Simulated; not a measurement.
# The cluster Sn₂Ge+: the relaxed shape and its frontier levels

What does the cluster Sn₂Ge+ look like as a doublet, and where do its frontier electrons sit?

Method: UKS PBE0-D4/def2-TZVP; program: unnamed code, Gaussian basis.

Plan: a search for the lowest solution at PBE0-D4/def2-SVP; a single point at PBE0-D4/def2-TZVP.

4 further runs of the same task are left out: 4 set aside as unsound or not needed. Runs told in other sessions of the task aren't counted.

## 1. The structure

The geometry is that of the doublet, from an earlier relaxation (PBE0-D4/def2-TZVP). At that level it is the lowest of the isomers that a small search found.

3 atoms, charge 1, spin multiplicity 2.

Atoms are counted from 1 here; the program's logs count them from 0.

Bond lengths: Ge1–Sn2 2.575 Å, Ge1–Sn3 2.575 Å. Angles: Sn2–Ge1–Sn3 94.1°.

Geometry (Å):

```
Ge    0.9794   -0.1402    0.6231
Sn   -0.2614    1.9405   -0.2494
Sn   -0.7180   -1.8003   -0.3737
```

Sn takes a core potential in the def2 sets. No spin-orbit coupling is included. The ion is computed in the gas phase, without counter-ions or solvent.

Bonds by kind at the end (by distance):

| bond | count | shortest (Å) | longest (Å) |
| --- | --- | --- | --- |
| Ge–Sn | 2 | 2.575 | 2.575 |

## 2. Searching for the lowest solution, PBE0-D4/def2-SVP

start.molden holds the orbitals of an earlier run on this state, given as this run's starting guess.

The input, in.yaml:

```yaml
crystal:
  periodic: [false, false, false]
  atoms:
    - {symbol: Ge, position_ang: [0.979426, -0.140162, 0.623115]}
    - {symbol: Sn, position_ang: [-0.261423, 1.940453, -0.249412]}
    - {symbol: Sn, position_ang: [-0.718003, -1.800291, -0.373703]}
basis:
  gaussian: {orbitals: def2-SVP, initial_orbitals: start.molden}
total_charge: 1
magnetization: {spin_polarized: true, initial_magnetization: 1}
hamiltonian: {xc: pbe0, dispersion: d4}
output: {orbitals: {seedname: orbitals}}
```

Started as:

```sh
$ dft run in.yaml --threads 4 --pin off --events-out ev --progress --plain --max-ram 3916MiB
```

Log:

```text
Functional definition: PBE0
  name "PBE0"
  cite "Adamo & Barone, J. Chem. Phys. 110, 6158 (1999) doi:10.1063/1.478522"
  cite "Perdew, Burke & Ernzerhof, Phys. Rev. Lett. 77, 3865 (1996) doi:10.1103/PhysRevLett.77.3865"
  parent pbe
  parameter a = 0.25
  parameter kappa = 0.804
  parameter beta = 0.06672455060314922
  exchange = (1 - a)*pbe_x(kappa = kappa, mu = beta*pi^2/3) + a*exact_x
  correlation = pbe_c(beta = beta)
1000 factors; integrals over basis functions are off by at most 2.7e-4 eV
mean field evaluation 1: about -68159.4266 eV, gradient 2.5e1 eV
mean field evaluation 2: about -68159.8506 eV, gradient 1.1e0 eV
mean field evaluation 4: about -68159.9381 eV, gradient 3.9e-1 eV
mean field evaluation 8: about -68160.2451 eV, gradient 2.1e0 eV
mean field evaluation 16: about -68160.3179 eV, gradient 2.7e-5 eV
mean field evaluation 32: about -68160.3179 eV, gradient 5.7e-3 eV
mean field evaluation 64: about -68159.9548 eV, gradient 7.9e-2 eV
mean field evaluation 96: about -68160.0876 eV, gradient 1.8e0 eV
mean field -68160.31793643 eV, -2504.8454834409 hartree, gradient 9.5e-6 eV, S^2 0.753716; 9 other end points of the search recorded, 0 dependent functions left out
reference -68160.31796020 eV, -2504.8454843146 hartree; 38, 37 occupied and 46, 47 virtual orbitals, 1000 factors
Total energy: -68160.44718539 eV, -2504.8502332525 hartree
```

Wall time 12 s (4 threads of Arm Neoverse V2, shared host).

From the report: HOMO -10.62 eV, LUMO -8.75 eV (over both spins); ⟨S²⟩ 0.754 (pure: 0.75); the next solution that the search met lies 0.343 eV higher.

## 3. Single point, PBE0-D4/def2-TZVP

Changes to in.yaml since step 2:

```diff
@@ -7,3 +7,3 @@
 basis:
-  gaussian: {orbitals: def2-SVP, initial_orbitals: start.molden}
+  gaussian: {orbitals: def2-TZVP, initial_orbitals: start.molden}
 total_charge: 1
@@ -11,2 +11,3 @@
 hamiltonian: {xc: pbe0, dispersion: d4}
+scf: {omitted_lower_state_checks: [starts]}
 output: {orbitals: {seedname: orbitals}}
```

Same command.

Log (excerpt; [...] marks lines left out):

```text
Functional definition: PBE0
  name "PBE0"
  cite "Adamo & Barone, J. Chem. Phys. 110, 6158 (1999) doi:10.1063/1.478522"
  cite "Perdew, Burke & Ernzerhof, Phys. Rev. Lett. 77, 3865 (1996) doi:10.1103/PhysRevLett.77.3865"
  parent pbe
[...]
1291 factors; integrals over basis functions are off by at most 7.5e-4 eV
[...]
mean field -68167.76277718 eV, -2505.1190762923 hartree, gradient 1.0e-5 eV, S^2 0.754600; 0 other end points of the search recorded, 0 dependent functions left out
reference -68167.76280808 eV, -2505.1190774278 hartree; 38, 37 occupied and 110, 111 virtual orbitals, 1291 factors
Total energy: -68167.89203326 eV, -2505.1238263657 hartree
Checks for a lower state left out: starts
```

Wall time 5.5 s (4 threads of Arm Neoverse V2, shared host).

From the report: HOMO -10.56 eV, LUMO -8.67 eV (over both spins); ⟨S²⟩ 0.755 (pure: 0.75).

Mulliken charges, from this run's orbitals:

```csv
atom,value (e)
Ge1,-0.04
Sn2,0.52
Sn3,0.52
```

Mulliken spin populations:

```
atom  value (e)
 Ge1       0.60
 Sn2       0.20
 Sn3       0.20
```

Largest Mayer bond orders: Ge1–Sn2 1.35; Ge1–Sn3 1.35; Sn2–Sn3 0.65.

Orbitals, density, ELF and potential are computed afterwards from the orbital file.

Frontier orbitals at PBE0-D4/def2-TZVP (alpha spin), with the share of their density that lies nearest to each atom:

```csv
orbital,energy (eV),lies on
HOMO-1,-10.74,"Ge1 40 %; Sn2, Sn3 about 30 % each"
HOMO,-10.72,"Ge1 39 %; Sn2, Sn3 about 31 % each"
LUMO,-7.76,"Sn2, Sn3 about 47 % each"
```

ELF in a plane through or near 3 of the atoms.

Ten even steps from ' ' (0.00) to '@' (0.92):
```
                                                        
                    ..::--------::..                    
                ..::==++****##**++==::..                
              ::==**%%%%%%%%%%%%%%%%**==::..            
            ::++##%%%%%%**++++**%%%%%%##++::            
            --++##%%%%**--::::--**%%%%##++--            
          ..--++##%%##::--##%%----##%%##++--..          
    ....::::--==++####--==####--::####++==--::::....    
    ::--====------++##==::==--::++##++------====--::    
  --**##**==::----::==**++----++**==::----::==**##**--  
::++%%%%**--++##**##::--********--::######++--**%%%%**..
::##@@@@**--**==..%%--::++**##++----##..++**==##@@@@##::
::##@@@@##==++%%%%##----++****++----####%%++==##@@@@##::
..**@@@@@@##--------::--==++====--::------==##@@@@@@**..
  --%%@@@@@@%%**++++==--::::::::--==++++**%%@@@@@@%%--  
  ..**@@@@@@@@%%##**--::..    ..::--**##%%@@@@@@@@**    
    ..==**%%%%##**==..            ..==**##%%%%##==..    
        ..::--::::..                ..::::::::..        
                                                        
                                                        
```
The map spans 9.0 Å across and 7.5 Å up, centred on the molecule. Atoms in the plane (x, y in Å): Ge1 (0.0, 1.2), Sn2 (-1.9, -0.6), Sn3 (1.9, -0.6).

On the surface of density 0.002 e/bohr³ the electrostatic potential runs from 3.92 V near Ge1 to 6.27 V near Sn2.

The spin density lies nearest to Ge1 53 %; Sn2, Sn3 about 24 % each.

## 4. What came out

| quantity | value |
| --- | --- |
| point group | C2v |
| commonest bond | Ge–Sn, 2 of mean length 2.575 Å |
| HOMO, LUMO at PBE0-D4/def2-TZVP (over both spins) | -10.56, -8.67 eV |
| ⟨S²⟩ | 0.755 |

No usable vibrations, so a minimum isn't proven. The alpha HOMO lies nearest to Ge1 39 %; Sn2, Sn3 about 31 % each and the alpha LUMO to Sn2, Sn3 about 47 % each (shares on a coarse grid); over both spins the HOMO and the LUMO of beta spin, not drawn, take the frontier's place. Whether this spin is the lowest isn't tested here.
